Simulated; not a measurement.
# Sn: computed property card

Sn:
```
Sn
1.0
    0.00000     3.27044     3.27044
    3.27044     0.00000     3.27044
    3.27044     3.27044     0.00000
Sn
2
Direct
  0.50000   0.50000   0.50000
  0.75000   0.75000   0.75000
```

Space group Fd-3m (No. 227), diamond; conventional cell a = b = c = 6.541 Å, α = β = γ = 90.00°.

Method: DFT-PBEsol with PAW potentials. The cell and atoms are relaxed at this level. Other levels are named where they apply.

### Cell and energy

```
Quantity             Result
---------------  ----------
Volume per atom    34.98 Å³
Density          5.64 g/cm³
```

### Electronic structure

```
Quantity                                                                    Result
------------------------------------  --------------------------------------------
Electronic character                                             metallic (no gap)
Density of states at the Fermi level  0.04 states/eV per atom (mean over ±0.08 eV)
```

### Mechanics

```
Quantity                                                                      Result
--------------------------------------------  --------------------------------------
Bulk modulus (Birch–Murnaghan fit)                                          41.3 GPa
Pressure derivative B′                                                           4.9
Elastic constants (relaxed ions, GPa)             C11 = 61.7, C12 = 31.3, C44 = 26.7
Mechanical stability                          stable (all eigenvalues of C positive)
Hill bulk and shear moduli                                         41.4 and 21.3 GPa
Young's modulus                                                             54.6 GPa
Poisson's ratio                                                                 0.28
Debye temperature from the elastic constants                                   197 K
```

Measured values beside these (the calculation is for a static lattice, so differences also hold thermal and zero-point effects unless the basis says static lattice):

| quantity | measured | PBEsol | basis and source |
|---|---|---|---|
| gap (eV) | 0.00 | 0.00 (no spin–orbit coupling) | temperature not stated; as given in arXiv:1807.05623 |
| a (Å) | 6.477 | 6.541 | static lattice; 0 K; static lattice: zero-point anharmonic expansion removed; as given in Daniel Mejia-Rodriguez, S. B. Trickey, Physical review. B. (2018), arXiv:1807.09216 |
| B₀ (GPa) | 42.8 | 41.3 | static lattice; 0 K; 0 K value with the zero-point phonon effect removed; as given in Daniel Mejia-Rodriguez, S. B. Trickey, Physical review. B. (2018), arXiv:1807.09216 |
| C11 (GPa) | 69.0 | 61.7 | 0 K or low temperature; as given in arXiv:2110.11888 |
| C12 (GPa) | 29.3 | 31.3 | 0 K or low temperature; as given in arXiv:2110.11888 |
| C44 (GPa) | 36.2 | 26.7 | 0 K or low temperature; as given in arXiv:2110.11888 |

This is a known low-temperature phase of the composition, computed here at zero pressure and temperature. The PBEsol relaxation kept the symmetry of its start; whether a distortion lowers the energy is not shown. As this level gives no gap, shear constants depend on the k-mesh and smearing (Fermi–Dirac, 0.1 eV here). Scalar-relativistic: spin–orbit coupling is off unless named, which matters more the heavier the elements.

Potentials: the later of the program's two PAW sets.
